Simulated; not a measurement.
# SiH− (triplet): correlated methods under varied settings

Aim: run SiH− (triplet) at one geometry under a spread of methods and options, and see what each costs and gives.

Computed with an electronic-structure code, Gaussian basis. Level: the settings change from run to run.

8 further runs of the same task are left out: 3 that didn't finish, 5 set aside as unsound or not needed.

### Step 1. What is computed

The geometry is a PBE0/def2-TZVPD stationary point (not a proven minimum) of the parent state, kept for this charge and spin.

2 atoms, charge -1, spin multiplicity 3.

Atoms are counted from 1 here; the program's logs count them from 0.

Bond lengths: Si1–H2 1.558 Å.

### Step 2. MP2 on UHF/6-31G

File in.yaml:

```yaml
crystal:
  periodic: [false, false, false]
  atoms:
    - {symbol: Si, position_ang: [0.000000, 0.000000, 0.000000]}
    - {symbol: H, position_ang: [0.000000, 0.000000, 1.557600]}
basis:
  gaussian: {orbitals: 6-31G}
total_charge: -1
magnetization: {spin_polarized: true, initial_magnetization: 2}
correlation: {method: mp2, electrons: outside_noble_gas}
accuracy: high
```

Started as:

```console
$ dft run in.yaml --threads 1 --pin off --events-out ev --progress --plain --max-ram 2393MiB
```

The program printed:

```text
Functional definition: HF
  name "HF"
  cite "Fock, Z. Phys. 61, 126 (1930) doi:10.1007/BF01340294"
  parent pbe
  exchange = exact_x
  correlation = 0
286 factors; integrals over basis functions are off by at most 3.3e-9 eV
mean field evaluation 1: about -7874.9495 eV, gradient 5.4e0 eV
mean field evaluation 2: about -7874.9508 eV, gradient 5.4e0 eV
mean field evaluation 4: about -7875.3838 eV, gradient 6.5e-1 eV
mean field evaluation 8: about -7875.3940 eV, gradient 1.1e-2 eV
mean field -7875.39396747 eV, -289.4153901708 hartree, gradient 1.1e-8 eV, S^2 2.013129; 0 other end points of the search recorded, 0 dependent functions left out
5 core orbitals not correlated: weight in the atoms' cores, before any rotation towards them, 1.000 or more for the frozen orbitals, at most 0.000 for the correlated occupied ones
reference -7875.39396747 eV, -289.4153901708 hartree; 4, 2 occupied and 6, 8 virtual orbitals, 286 factors
second order -0.80350893 eV of doubles, -0.00000000 eV of singles
Total energy: -7876.19747640 eV, -289.4449185793 hartree
```

Run time: 0.15 s. Hardware: 1 thread of Intel Xeon 6975P-C, shared host.

From the report: ⟨S²⟩ of the determinant 2.013 (pure triplet: 2.00).

### Step 3. CCSD(T) on UHF/aug-cc-pVDZ

File in.yaml:

```yaml
crystal:
  periodic: [false, false, false]
  atoms:
    - {symbol: Si, position_ang: [0.000000, 0.000000, 0.000000]}
    - {symbol: H, position_ang: [0.000000, 0.000000, 1.557600]}
basis:
  gaussian: {orbitals: aug-cc-pVDZ}
total_charge: -1
magnetization: {spin_polarized: true, initial_magnetization: 2}
hamiltonian: {pseudopotentials: {relativity: scalar}}
correlation: {method: ccsd_t, electrons: outside_noble_gas}
accuracy: high
scf: {lower_state_search: off}
```

Launched as before.

The program printed, shortened:

```text
Functional definition: HF
  name "HF"
  cite "Fock, Z. Phys. 61, 126 (1930) doi:10.1007/BF01340294"
  parent pbe
[...]
609 factors; integrals over basis functions are off by at most 3.8e-9 eV
[...]
mean field -7891.33845469 eV, -290.0013392684 hartree, gradient 1.4e-8 eV, S^2 2.031458; 0 other end points of the search recorded, 0 dependent functions left out
5 core orbitals not correlated: weight in the atoms' cores, before any rotation towards them, 1.000 or more for the frozen orbitals, at most 0.000 for the correlated occupied ones
reference -7891.33845469 eV, -290.0013392684 hartree; 4, 2 occupied and 27, 29 virtual orbitals, 609 factors
second order -2.23377217 eV of doubles, -0.00000000 eV of singles
cycle   1  -2.68197722 eV  change   -4.5e-1 eV  update   6.2e-2
[...]
cycle  22  -2.87045671 eV  change   4.3e-11 eV  update  7.3e-10
perturbative correction -0.09066899 eV, -0.0033320238 hartree
Total energy: -7894.29958038 eV, -290.1101586305 hartree
Relativity: scalar
Checks for a lower state left out: stability, starts, cluster_reference, orbital_swaps, neighbouring_geometries, increment
```

It took 0.54 s on 1 thread of Intel Xeon 6975P-C, shared host.

From the report: ⟨S²⟩ of the determinant 2.031 (pure triplet: 2.00); correlation -2.9611 eV; T1 0.022; largest double amplitude 0.06.

### Step 4. CISD/x2c-TZVPPall

File in.yaml:

```yaml
crystal:
  periodic: [false, false, false]
  atoms:
    - {symbol: Si, position_ang: [0.000000, 0.000000, 0.000000]}
    - {symbol: H, position_ang: [0.000000, 0.000000, 1.557600]}
basis:
  gaussian: {orbitals: x2c-TZVPPall}
total_charge: -1
magnetization: {spin_polarized: false, initial_magnetization: 2}
correlation: {active_space: {ras: {orbitals: [2, 2, 47], electrons: 6, max_holes: 2, max_particles: 2}, fixed_orbitals: true}}
scf: {lower_state_search: off}
output: {forces: true}
```

Same command.

The program printed, shortened:

```text
Functional definition: HF
  name "HF"
  cite "Fock, Z. Phys. 61, 126 (1930) doi:10.1007/BF01340294"
  parent pbe
[...]
322 factors; integrals over basis functions are off by at most 6.7e-4 eV
[...]
mean field -7892.68664456 eV, -290.0508843325 hartree, gradient 6.6e-6 eV, S^2 2.000000; 0 other end points of the search recorded, 0 dependent functions left out
reference -7892.68664456 eV, -290.0508843325 hartree; 9, 7 occupied and 47, 49 virtual orbitals, 322 factors
state -7895.95300554 eV, -290.1709208846 hartree
[...]
Total energy: -7895.95300554 eV, -290.1709208846 hartree
Relativity: scalar
Atom 0 at     0.000000     0.000000     0.000000 Å, force    -0.000000     0.000000     0.010039 eV/Å
Atom 1 at     0.000000     0.000000     1.557600 Å, force     0.000000    -0.000000    -0.010039 eV/Å
Dipole moment:    -0.000000     0.000000     0.018154 e Å
Checks for a lower state left out: starts, cluster_reference, orbital_swaps, neighbouring_geometries, increment
```

Run time: 2 s. Hardware: 1 thread of Intel Xeon 6975P-C, shared host; peak memory 0.27 GiB.

From the report: 22,398 determinants.

### Step 5. CCSD/aug-cc-pVDZ

File in.yaml:

```yaml
crystal:
  periodic: [false, false, false]
  atoms:
    - {symbol: Si, position_ang: [0.000000, 0.000000, 0.000000]}
    - {symbol: H, position_ang: [0.000000, 0.000000, 1.557600]}
basis:
  gaussian: {orbitals: aug-cc-pVDZ}
total_charge: -1
magnetization: {spin_polarized: true, initial_magnetization: 2}
hamiltonian: {xc: {name: PBE}}
correlation: {method: ccsd, electrons: valence}
output: {forces: true}
```

Same command.

The program printed, shortened:

```text
Functional definition: PBE
  name "PBE"
  cite "Perdew, Burke & Ernzerhof, Phys. Rev. Lett. 77, 3865 (1996) doi:10.1103/PhysRevLett.77.3865"
  parent pbe
[...]
363 factors; integrals over basis functions are off by at most 1.0e-3 eV
[...]
mean field -7888.10725333 eV, -289.8825948089 hartree, gradient 6.1e-7 eV, S^2 2.006380; 0 other end points of the search recorded, 0 dependent functions left out
5 core orbitals not correlated: weight in the atoms' cores, before any rotation towards them, 1.000 or more for the frozen orbitals, at most 0.000 for the correlated occupied ones
reference -7876.34599132 eV, -289.4503764019 hartree; 4, 2 occupied and 27, 29 virtual orbitals, 363 factors
second order -2.37647222 eV of doubles, -0.10050994 eV of singles
cycle   1  -2.88232254 eV  change   -4.1e-1 eV  update   5.4e-2
[...]
cycle  12  -3.02176255 eV  change    2.8e-8 eV  update   7.7e-7
[...]
Total energy: -7879.36775387 eV, -289.5614241275 hartree
Atom 0 at     0.000000     0.000000     0.000000 Å, force    -0.000000     0.000000    -0.168319 eV/Å
Atom 1 at     0.000000     0.000000     1.557600 Å, force     0.000000    -0.000000     0.168319 eV/Å
Dipole moment:     0.000000    -0.000000     0.035117 e Å
```

It took 1 s on 1 thread of Intel Xeon 6975P-C, shared host.

From the report: ⟨S²⟩ of the determinant 2.006 (pure triplet: 2.00); correlation -3.0218 eV; T1 0.019; largest double amplitude 0.06. The orbitals are Kohn-Sham ones, so correlation energy and T1 don't compare with those on Hartree-Fock orbitals.

### Step 6. MRCISD+Q(relaxed)(4,3)/aug-cc-pVDZ

File in.yaml:

```yaml
crystal:
  periodic: [false, false, false]
  atoms:
    - {symbol: Si, position_ang: [0.000000, 0.000000, 0.000000]}
    - {symbol: H, position_ang: [0.000000, 0.000000, 1.557600]}
basis:
  gaussian: {orbitals: aug-cc-pVDZ}
total_charge: -1
magnetization: {spin_polarized: false, initial_magnetization: 2}
correlation: {method: fic_mrcisd_q_relaxed, electrons: valence, active_space: {window: {electrons: 4, orbitals: 3}, states: [{multiplicity: 3, weights: [0.5, 1, 1]}]}}
```

Same command.

The program printed, shortened:

```text
Functional definition: HF
  name "HF"
  cite "Fock, Z. Phys. 61, 126 (1930) doi:10.1007/BF01340294"
  parent pbe
[...]
602 factors; integrals over basis functions are off by at most 2.2e-7 eV
[...]
mean field -7876.43128678 eV, -289.4535109523 hartree, gradient 1.5e-6 eV, S^2 2.000000; 0 other end points of the search recorded, 0 dependent functions left out
reference -7876.43128678 eV, -289.4535109523 hartree; 9, 7 occupied and 27, 29 virtual orbitals, 602 factors
state -7876.34450767 eV, -289.4503218789 hartree
state -7873.26301445 eV, -289.3370790916 hartree
state -7873.26301445 eV, -289.3370790916 hartree
contracted CI cycle   1: correlation 0.00000000 eV, 0.0000000000 hartree, residual 1.10e1 eV
contracted CI cycle   2: correlation -2.85259698 eV, -0.1048310053 hartree, residual 1.74e0 eV
[...]
contracted CI cycle   3: correlation -3.09397062 eV, -0.1137013229 hartree, residual 5.13e-1 eV
contracted CI cycle   4: correlation -3.10365799 eV, -0.1140573274 hartree, residual 1.67e-1 eV
contracted CI cycle   5: correlation -3.10475662 eV, -0.1140977012 hartree, residual 5.78e-2 eV
contracted CI cycle   6: correlation -3.10489092 eV, -0.1141026368 hartree, residual 1.87e-2 eV
contracted CI cycle   7: correlation -3.10490504 eV, -0.1141031557 hartree, residual 6.11e-3 eV
contracted CI cycle   8: correlation -3.10490666 eV, -0.1141032151 hartree, residual 2.21e-3 eV
contracted CI cycle   9: correlation -3.10490690 eV, -0.1141032240 hartree, residual 9.54e-4 eV
contracted CI cycle  10: correlation -3.10490695 eV, -0.1141032259 hartree, residual 4.68e-4 eV
state -7873.26301445 eV, -289.3370790916 hartree; corrected -7876.76956076 eV, -289.4659422918 hartree
state -7873.26301445 eV, -289.3370790916 hartree; corrected -7876.76956076 eV, -289.4659422918 hartree
Total energy: -7877.33329068 eV, -289.4866589841 hartree
```

It took 0.66 s on 1 thread of Intel Xeon 6975P-C, shared host.

From the report: 2 determinants; active occupations (of the averaged states) 1.40, 1.40, 1.20.

### Step 7. BCCD(T) on ROHF/aug-cc-pVDZ

File in.yaml:

```yaml
crystal:
  periodic: [false, false, false]
  atoms:
    - {symbol: Si, position_ang: [0.000000, 0.000000, 0.000000]}
    - {symbol: H, position_ang: [0.000000, 0.000000, 1.557600]}
basis:
  gaussian: {orbitals: aug-cc-pVDZ}
total_charge: -1
magnetization: {spin_polarized: false, initial_magnetization: 2}
correlation: {method: bccd_t, electrons: valence, diis_vectors: 1}
accuracy: high
output: {forces: true}
```

The command is unchanged.

The program printed, shortened:

```text
Functional definition: HF
  name "HF"
  cite "Fock, Z. Phys. 61, 126 (1930) doi:10.1007/BF01340294"
  parent pbe
[...]
609 factors; integrals over basis functions are off by at most 3.8e-9 eV
[...]
mean field -7876.43128679 eV, -289.4535109525 hartree, gradient 1.9e-8 eV, S^2 2.000000; 2 other end points of the search recorded, 0 dependent functions left out
determinant -7876.43128679 eV, -289.4535109525 hartree, with singles and doubles -7879.43905282 eV, -289.5640443154 hartree
determinant -7874.35081083 eV, -289.3770548712 hartree, with singles and doubles -7877.22905470 eV, -289.4828283826 hartree
determinant -7873.81966831 eV, -289.3575357436 hartree, with singles and doubles -7876.61360806 eV, -289.4602111359 hartree
5 core orbitals not correlated: weight in the atoms' cores, before any rotation towards them, 1.000 or more for the frozen orbitals, at most 0.000 for the correlated occupied ones
reference -7876.43128679 eV, -289.4535109525 hartree; 4, 2 occupied and 27, 29 virtual orbitals, 609 factors
second order -2.33924968 eV of doubles, -0.06792626 eV of singles
cycle   1  -3.00961664 eV  change   -1.9e-3 eV  update   2.2e-3
[...]
cycle  26  -3.00796555 eV  change  -5.3e-13 eV  update  3.7e-10
perturbative correction -0.09439607 eV, -0.0034689917 hartree
[...]
Total energy: -7879.53364841 eV, -289.5675206394 hartree
Atom 0 at     0.000000     0.000000     0.000000 Å, force     0.000000     0.000000    -0.195811 eV/Å
Atom 1 at     0.000000     0.000000     1.557600 Å, force    -0.000000    -0.000000     0.195811 eV/Å
Dipole moment:    -0.000000    -0.000000     0.034867 e Å
```

Wall time 2 s (1 thread of Intel Xeon 6975P-C, shared host).

From the report: correlation -3.1024 eV; largest double amplitude 0.06.

### Step 8. CCSD(T)/cc-pVTZ-DK

File in.yaml:

```yaml
crystal:
  periodic: [false, false, false]
  atoms:
    - {symbol: Si, position_ang: [0.000000, 0.000000, 0.000000]}
    - {symbol: H, position_ang: [0.000000, 0.000000, 1.557600]}
basis:
  gaussian: {orbitals: cc-pVTZ-DK}
total_charge: -1
magnetization: {spin_polarized: false, initial_magnetization: 2}
hamiltonian: {xc: {name: B3LYP}}
correlation: {method: ccsd_t, electrons: valence}
accuracy: high
output: {forces: true}
```

The command is unchanged.

The program printed, shortened:

```text
Functional definition: B3LYP
  name "B3LYP"
  cite "Stephens, Devlin, Chabalowski & Frisch, J. Phys. Chem. 98, 11623 (1994) doi:10.1021/j100096a001"
  cite "Becke, Phys. Rev. A 38, 3098 (1988) doi:10.1103/PhysRevA.38.3098"
  cite "Lee, Yang & Parr, Phys. Rev. B 37, 785 (1988) doi:10.1103/PhysRevB.37.785"
  cite "Vosko, Wilk & Nusair, Can. J. Phys. 58, 1200 (1980) doi:10.1139/p80-159"
[...]
625 factors; integrals over basis functions are off by at most 3.8e-9 eV
[...]
mean field -7909.24774436 eV, -290.6594935245 hartree, gradient 1.6e-8 eV, S^2 2.000000; 0 other end points of the search recorded, 0 dependent functions left out
5 core orbitals not correlated: weight in the atoms' cores, before any rotation towards them, 1.000 or more for the frozen orbitals, at most 0.000 for the correlated occupied ones
reference -7892.60892189 eV, -290.0480280770 hartree; 4, 2 occupied and 39, 41 virtual orbitals, 625 factors
second order -2.77740252 eV of doubles, -0.16501919 eV of singles
cycle   1  -3.32257314 eV  change   -3.8e-1 eV  update   5.3e-2
[...]
cycle  20  -3.46091760 eV  change   4.2e-10 eV  update  6.2e-10
perturbative correction -0.12990278 eV, -0.0047738392 hartree
[...]
Total energy: -7896.19974227 eV, -290.1799882920 hartree
Relativity: scalar
Atom 0 at     0.000000     0.000000     0.000000 Å, force     0.000000    -0.000000    -0.099173 eV/Å
Atom 1 at     0.000000     0.000000     1.557600 Å, force    -0.000000     0.000000     0.099173 eV/Å
Dipole moment:     0.000000    -0.000000     0.018938 e Å
```

Wall time 4 s (1 thread of Intel Xeon 6975P-C, shared host).

From the report: correlation -3.5908 eV; T1 0.022; largest double amplitude 0.06. The orbitals are Kohn-Sham ones, so correlation energy and T1 don't compare with those on Hartree-Fock orbitals.

### Step 9. HF/aug-cc-pVDZ

File in.yaml:

```yaml
crystal:
  periodic: [false, false, false]
  atoms:
    - {symbol: Si, position_ang: [0.000000, 0.000000, 0.000000]}
    - {symbol: H, position_ang: [0.000000, 0.000000, 1.557600]}
basis:
  gaussian: {orbitals: aug-cc-pVDZ}
total_charge: -1
magnetization: {spin_polarized: false, initial_magnetization: 2}
hamiltonian: {xc: hf}
accuracy: high
output: {orbitals: {seedname: orbitals}}
```

Same command.

The program printed:

```text
Functional definition: HF
  name "HF"
  cite "Fock, Z. Phys. 61, 126 (1930) doi:10.1007/BF01340294"
  parent pbe
  exchange = exact_x
  correlation = 0
609 factors; integrals over basis functions are off by at most 3.8e-9 eV
mean field evaluation 1: about -7874.7790 eV, gradient 1.1e1 eV
mean field evaluation 2: about -7874.7999 eV, gradient 1.1e1 eV
mean field evaluation 4: about -7876.3904 eV, gradient 1.5e0 eV
mean field evaluation 8: about -7876.4313 eV, gradient 1.9e-3 eV
mean field evaluation 16: about -7865.1856 eV, gradient 1.3e1 eV
mean field -7876.43128679 eV, -289.4535109525 hartree, gradient 1.9e-8 eV, S^2 2.000000; 0 other end points of the search recorded, 0 dependent functions left out
reference -7876.43128679 eV, -289.4535109525 hartree; 9, 7 occupied and 27, 29 virtual orbitals, 609 factors
Total energy: -7876.43128679 eV, -289.4535109525 hartree
```

Run time: 0.27 s. Hardware: 1 thread of Intel Xeon 6975P-C, shared host.

### Step 10. NEVPT2(4,9)/def2-mTZVP

File in.yaml:

```yaml
crystal:
  periodic: [false, false, false]
  atoms:
    - {symbol: Si, position_ang: [0.000000, 0.000000, 0.000000]}
    - {symbol: H, position_ang: [0.000000, 0.000000, 1.557600]}
basis:
  gaussian: {orbitals: def2-mTZVP}
total_charge: -1
magnetization: {spin_polarized: false, initial_magnetization: 2}
correlation: {method: sc_nevpt2, electrons: outside_noble_gas, active_space: {window: {electrons: 4, orbitals: 9}}}
```

Same command.

The program printed:

```text
Functional definition: HF
  name "HF"
  cite "Fock, Z. Phys. 61, 126 (1930) doi:10.1007/BF01340294"
  parent pbe
  exchange = exact_x
  correlation = 0
218 factors; integrals over basis functions are off by at most 7.6e-4 eV
mean field evaluation 1: about -7875.5675 eV, gradient 8.5e0 eV
mean field evaluation 2: about -7875.5694 eV, gradient 8.5e0 eV
mean field evaluation 4: about -7876.1869 eV, gradient 8.2e-1 eV
mean field evaluation 8: about -7876.1936 eV, gradient 3.2e-6 eV
mean field -7876.19359128 eV, -289.4447758036 hartree, gradient 2.1e-6 eV, S^2 2.000000; 0 other end points of the search recorded, 0 dependent functions left out
reference -7876.19359128 eV, -289.4447758036 hartree; 9, 7 occupied and 16, 18 virtual orbitals, 218 factors
state -7877.24895593 eV, -289.4835597393 hartree
state -7877.24895593 eV, -289.4835597393 hartree; corrected -7878.04938704 eV, -289.5129750401 hartree
Total energy: -7878.04938704 eV, -289.5129750401 hartree
```

Run time: 1.4 s. Hardware: 1 thread of Intel Xeon 6975P-C, shared host.

From the report: 328 determinants; active occupations 1.95, 1.00, 1.00, 0.02, 0.01, 0.01, 0.01, 0.00, 0.00.

### Step 11. The runs in one table

Where basis and cores are those of an earlier FCI/aug-cc-pVDZ run (-7879.5627 eV), and the state is the same kind, the miss against it is given.

```csv
level,correlated,functions,energy (eV),from FCI (meV),time
MP2 on UHF/6-31G,outside noble gas,15,-7876.1975,,0.15 s
CCSD(T) on UHF/aug-cc-pVDZ (relativity set),outside noble gas,36,-7894.2996,,0.54 s
CISD/x2c-TZVPPall,valence,56,-7895.9530,,2 s
CCSD/aug-cc-pVDZ (on PBE orbitals),valence,36,-7879.3678,195.0,1 s
"MRCISD+Q(relaxed)(4,3)/aug-cc-pVDZ (mean of several states)",valence,36,-7877.3333,,0.66 s
BCCD(T) on ROHF/aug-cc-pVDZ,valence,36,-7879.5336,29.1,2 s
CCSD(T)/cc-pVTZ-DK (on B3LYP orbitals),valence,48,-7896.1997,,4 s
HF/aug-cc-pVDZ,,36,-7876.4313,3131.5,0.27 s
"NEVPT2(4,9)/def2-mTZVP",outside noble gas,25,-7878.0494,,1.4 s
```

### Step 12. Summary of results

```
quantity                                        value
    runs                                            9
quickest                     MP2 on UHF/6-31G, 0.15 s
 slowest  CCSD(T)/cc-pVTZ-DK (on B3LYP orbitals), 4 s
```

In words: Total energies in different bases, with other cores or another treatment of relativity can't be set against each other. CCSD(T)/cc-pVTZ-DK (on B3LYP orbitals) took 27 times as long as MP2 on UHF/6-31G; the jobs differ in more than the method. Among the correlated runs with a miss given, it spans +29 to +195 meV. Hartree-Fock, CASSCF and CASCI lack dynamic correlation by design. Cores frozen from Kohn-Sham orbitals shift the total energy.
